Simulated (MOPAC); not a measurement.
Input for MOPAC: AM1 on C2H4 (SMILES C=C).

```
AM1 1SCF PRECISE CHARGE=0 THREADS=1
C2H4

C      0.45191835 1     0.47742770 1     0.73907895 1
C     -0.42315524 1    -0.51408969 1     0.63306070 1
H      1.20961828 1     0.46828871 1     1.51332629 1
H      0.44869161 1     1.31842951 1     0.05561793 1
H     -1.18062605 1    -0.52778837 1    -0.14183392 1
H     -0.39736614 1    -1.35251528 1     1.31864640 1
```

The log:

```
*******************************************************************************
 **                                                                           **
 **                              MOPAC v23.2.5                                **
 **                                                                           **
 *******************************************************************************
 ** MOPAC's Digital Object Identifier: https://doi.org/10.5281/zenodo.6511958 **
 **                                                                           **
 ** Please cite the open-source release paper for use of this MOPAC version:  **
 ** J. E. Moussa and J. J. P. Stewart (2026)                                  **
 ** MOPAC: An open-source semiempirical molecular orbital program             **
 ** J. Open Source Softw., 11(119), 8025, https://doi.org/10.21105/joss.08025 **
 *******************************************************************************

                              AM1 CALCULATION RESULTS

 *******************************************************************************
 *  AM1        - The AM1 Hamiltonian to be used
 *
 *
 *
 *                 CHARGE ON SYSTEM = 0
 *
 *
 *
 *  PRECISE    - TIGHTER CRITERIA TO BE USED
 *  1SCF       - DO 1 SCF AND THEN STOP
 *  THREADS=1  - MULTI-THREADING NOT USED
 *  T=         - A TIME OF 172800.0 SECONDS REQUESTED
 *  DUMP=N     - RESTART FILE WRITTEN EVERY 7200.0 SECONDS REQUESTED
 *******************************************************************************
AM1 1SCF PRECISE CHARGE=0 THREADS=1
 C2H4

   ATOM   CHEMICAL          X               Y               Z
  NUMBER   SYMBOL      (ANGSTROMS)     (ANGSTROMS)     (ANGSTROMS)

     1       C          0.45191835  *   0.47742770  *   0.73907895  *
     2       C         -0.42315524  *  -0.51408969  *   0.63306070  *
     3       H          1.20961828  *   0.46828871  *   1.51332629  *
     4       H          0.44869161  *   1.31842951  *   0.05561793  *
     5       H         -1.18062605  *  -0.52778837  *  -0.14183392  *
     6       H         -0.39736614  *  -1.35251528  *   1.31864640  *



          CARTESIAN COORDINATES

    NO.       ATOM           X           Y           Z

     1         C          0.4519      0.4774      0.7391
     2         C         -0.4232     -0.5141      0.6331
     3         H          1.2096      0.4683      1.5133
     4         H          0.4487      1.3184      0.0556
     5         H         -1.1806     -0.5278     -0.1418
     6         H         -0.3974     -1.3525      1.3186

  H: (AM1): M.J.S. DEWAR ET AL, J. AM. CHEM. SOC. 107 3902-3909 (1985)
  C: (AM1): M.J.S. DEWAR ET AL, J. AM. CHEM. SOC. 107 3902-3909 (1985)

           Empirical Formula: C2 H4  =     6 atoms



      MOLECULAR POINT GROUP   :   D2h


      RHF CALCULATION, NO. OF DOUBLY OCCUPIED LEVELS = 6


 -------------------------------------------------------------------------------
 AM1 1SCF PRECISE CHARGE=0 THREADS=1
 C2H4



     1SCF WAS SPECIFIED, SO BFGS WAS NOT USED
     SCF FIELD WAS ACHIEVED


                              AM1 CALCULATION
                                                       MOPAC v23.2.5 Linux




          FINAL HEAT OF FORMATION =         17.04600 KCAL/MOL =      71.32046 KJ/MOL


          COSMO AREA              =         71.29 SQUARE ANGSTROMS
          COSMO VOLUME            =         52.98 CUBIC ANGSTROMS

          IONIZATION POTENTIAL    =         10.567001 EV
          HOMO LUMO ENERGIES (EV) =        -10.567  1.411
          NO. OF FILLED LEVELS    =          6
          MOLECULAR WEIGHT        =         28.0536         POINT GROUP:  D2h

          MOLECULAR DIMENSIONS (Angstroms)

            Atom       Atom       Distance
            H     6    H     4     3.07327
            H     5    H     3     2.95526
            C     2    H     5     0.00583


          SCF CALCULATIONS        =          1





   ATOM   CHEMICAL          X               Y               Z
  NUMBER   SYMBOL      (ANGSTROMS)     (ANGSTROMS)     (ANGSTROMS)

     1       C          0.45191835  *   0.47742770  *   0.73907895  *
     2       C         -0.42315524  *  -0.51408969  *   0.63306070  *
     3       H          1.20961828  *   0.46828871  *   1.51332629  *
     4       H          0.44869161  *   1.31842951  *   0.05561793  *
     5       H         -1.18062605  *  -0.52778837  *  -0.14183392  *
     6       H         -0.39736614  *  -1.35251528  *   1.31864640  *

                             CARTESIAN COORDINATES

   1    C        0.451918350     0.477427700     0.739078950
   2    C       -0.423155240    -0.514089690     0.633060700
   3    H        1.209618280     0.468288710     1.513326290
   4    H        0.448691610     1.318429510     0.055617930
   5    H       -1.180626050    -0.527788370    -0.141833920
   6    H       -0.397366140    -1.352515280     1.318646400


           Empirical Formula: C2 H4  =     6 atoms



      MOLECULAR POINT GROUP   :   D2h


                  EIGENVALUES
 -33.37142 -21.94962 -16.00538 -14.22827 -11.97614 -10.56700   1.41062   4.14878
   4.47656   5.11373   5.64288   5.74489


              NET ATOMIC CHARGES AND DIPOLE CONTRIBUTIONS

  ATOM NO.   TYPE          CHARGE      No. of ELECS.   s-Pop       p-Pop
    1          C          -0.218165        4.2182     1.24184     2.97633
    2          C          -0.218164        4.2182     1.24184     2.97633
    3          H           0.108346        0.8917     0.89165
    4          H           0.109818        0.8902     0.89018
    5          H           0.109818        0.8902     0.89018
    6          H           0.108347        0.8917     0.89165
 DIPOLE           X         Y         Z       TOTAL
 POINT-CHG.     0.006    -0.005    -0.010     0.012
 HYBRID         0.005    -0.004     0.001     0.006
 SUM            0.011    -0.009    -0.009     0.017


          ATOMIC ORBITAL ELECTRON POPULATIONS

     Atom    s        px        py        pz
    1  C   1.24184   0.98475   0.98172   1.00985
    2  C   1.24184   0.98621   0.98041   1.00971
    3  H   0.89165
    4  H   0.89018
    5  H   0.89018
    6  H   0.89165

 **********************
 *                    *
 * JOB ENDED NORMALLY *
 *                    *
 **********************




 == MOPAC DONE ==
```

The run finished.

Cost: very roughly 0.03 core-seconds.
